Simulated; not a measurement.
Q: Pt (fcc (Cu type), Fm-3m) is relaxed with r²SCAN (plane waves, PAW). What lattice parameters of the conventional cell result?

A: a = 3.940 Å.

Measured, for comparison: a (Å) 3.913 [static lattice; 0 K; as given in Daniel Mejia-Rodriguez, S. B. Trickey, Physical review. B. (2018), arXiv:1807.09216] against 3.940. The calculation is for a static lattice.

The cell was relaxed with r²SCAN under the symmetry of its start. No spin polarisation was allowed. Scalar-relativistic: spin–orbit coupling is off unless named, which matters more the heavier the elements.

Potentials: the later of the program's two PAW sets.
